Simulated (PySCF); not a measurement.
**piperazine (C4H10N2): geometry, NMR shifts, spin-spin couplings, electronic excitations and core binding energies**

What NMR shifts, spin-spin couplings, electronic excitations and core binding energies should piperazine (C4H10N2) (`C1CNCCN1`) show?

Computed with PySCF 2.14.0, with density-fitted response routines of our own, on a single molecule in the gas phase. Atoms are numbered from 0 throughout.

## Step 1: The starting structure

16 atoms, charge 0, multiplicity 1; geometry from: MMFF94s.

Bonds of the start (Å): C0–C1 1.54, C1–N2 1.47, N2–C3 1.47, C3–C4 1.54, C4–N5 1.47, N5–C0 1.47, C0–H6 1.10, C0–H7 1.10, C1–H8 1.10, C1–H9 1.10, N2–H10 1.02, C3–H11 1.10, C3–H12 1.10, C4–H13 1.10, C4–H14 1.10, N5–H15 1.02.

## Step 2: Relaxing the molecule at PBE0-D3(BJ)/def2-SVP

The job: settings as JSON, then the geometry in Å.

```
{"job": {"xc": "PBE0", "basis": "def2-SVP", "d3": "d3bj", "grid": 1, "kind": "geom"}, "charge": 0, "multiplicity": 1}
C      1.426897     0.053016     0.061112
C      0.640687    -1.275646     0.069466
N     -0.658280    -1.179371    -0.619510
C     -1.426896    -0.053014    -0.061108
C     -0.640685     1.275646    -0.069471
N      0.658275     1.179370     0.619513
H      1.731749     0.298749    -0.963711
H      2.347309    -0.067106     0.643114
H      0.475927    -1.604224     1.103134
H      1.239409    -2.053838    -0.416599
H     -0.473536    -0.971868    -1.601911
H     -2.347310     0.067107    -0.643103
H     -1.731743    -0.298744     0.963718
H     -0.475918     1.604218    -1.103142
H     -1.239409     2.053842     0.416584
H      0.473524     0.971862     1.601913
```

The run is started by

```sh
OMP_NUM_THREADS=1 python probes_run.py task.json out
```

One launch serves the whole session: the jobs run in the order shown.

**Question.** This job is followed by: GIAO PBE0/pcSseg-1 NMR shielding, non-relativistic, gas phase; B3LYP/pcJ-1 indirect spin-spin coupling, non-relativistic, gas phase; TDDFT wB97X-D/def2-SVPD, vertical, gas phase, core orbitals frozen in the response; GIAO B97-2/pcSseg-2 NMR shielding, non-relativistic, gas phase; delta-SCF UKS SCAN, pcX-2 on the ionised atom, pcseg-1 elsewhere, spin-free X2C. What will the session give for the following? point group; rotational constants (main isotopes); ¹³C shifts against TMS (PBE0/pcSseg-1, means over atoms taken as alike); ¹H shifts against TMS (PBE0/pcSseg-1, means over atoms taken as alike); ¹⁵N shifts against NH3 (PBE0/pcSseg-1, means over atoms taken as alike); largest coupling of the table (B3LYP/pcJ-1); lowest singlet (wB97X-D/def2-SVPD); brightest single state of those computed; lowest triplet; vertical ionisation energy (ΔSCF); C1s binding energies, SCAN/pcX-2; N1s binding energies, SCAN/pcX-2; range of the shift of C0.

As calculated:

| quantity | value |
| --- | --- |
| point group | C2h |
| rotational constants (main isotopes) | 4.73, 4.55, 2.64 GHz |
| ¹³C shifts against TMS (PBE0/pcSseg-1, means over atoms taken as alike) | 50.7 ppm |
| ¹H shifts against TMS (PBE0/pcSseg-1, means over atoms taken as alike) | 2.48, 0.02 ppm |
| ¹⁵N shifts against NH3 (PBE0/pcSseg-1, means over atoms taken as alike) | 50.7 ppm |
| largest coupling of the table (B3LYP/pcJ-1) | ¹J(C,H) C0–H6, 137.6 Hz |
| lowest singlet (wB97X-D/def2-SVPD) | 5.82 eV (213 nm), f = 0.000 |
| brightest single state of those computed | state 8, 8.05 eV, f = 0.078 |
| lowest triplet | 5.71 eV |
| vertical ionisation energy (ΔSCF) | 7.86 eV |
| C1s binding energies, SCAN/pcX-2 | C0 291.14 eV |
| N1s binding energies, SCAN/pcX-2 | N2 404.66 eV |
| range of the shift of C0 | 50.7 to 53.1 ppm |

**Reading.** Over 6 steps the energy fell by 0.077 eV; of the close pairs, N2–C3 changed most, 1.474 to 1.452 Å. No frequency check was run at this level, so the end point may be a saddle. H6, H7, H8, H9, H11 and 3 more (mean) (hydrogen on an sp3 CH2 bonded to N) lies farthest downfield among hydrogen, at 2.48 ppm; its carbon carries N, hence the downfield position. Of the pairs tabulated at B3LYP/pcJ-1, C0–H6 (mean over like pairs) couples most strongly (137.6 Hz; Fermi contact 136.2 Hz). Couplings across rotatable bonds belong to this one conformer; where others are populated, the observed values are averages. The lowest singlet, at 5.82 eV, is HOMO→LUMO 0.90 and is dark; of the 10 states computed, the strongest absorption comes from state 8 at 8.05 eV. The lowest triplet lies 0.11 eV below the lowest singlet (triplets in Tamm-Dancoff, singlets in full TDDFT). At wB97X-D/def2-SVPD, the highest states lie near or above the ionisation energy, where they hang on the basis. ΔSCF puts the ionisation energy at 7.86 eV, 0.27 eV above −ε(HOMO). The dipole moment, 0.00 D, compares with 1.47 D measured; this conformer has none by symmetry, and the measured value comes from others. Across the 2 runs the shift of C0 (with its like atoms) moves most, between 50.7 (PBE0/pcSseg-1) and 53.1 ppm (B97-2/pcSseg-2).

**Sources of the measured values.**

From Muller, Mokrushina, Arlt, J. Chem. Eng. Data 57 (2012) 1231, supporting information: dipole moment (phase not stated) 1.47 D.

Cost: 6 timed runs behind this (inputs of 16 atoms) needed 21 to 75 s of wall time each (median 61 s), on one thread of Intel Xeon Platinum 8259CL. Among them: PBE0/pcSseg-1 NMR shielding, 21 s; PBE0-D3(BJ)/def2-SVP geometry optimisation, 59 s; B3LYP/pcJ-1 indirect spin-spin coupling, 63 s; TDDFT wB97X-D/def2-SVPD, 63 s; B97-2/pcSseg-2 NMR shielding, 75 s. Each time covers all that its run computed. The hosts were shared, so the times are rough.
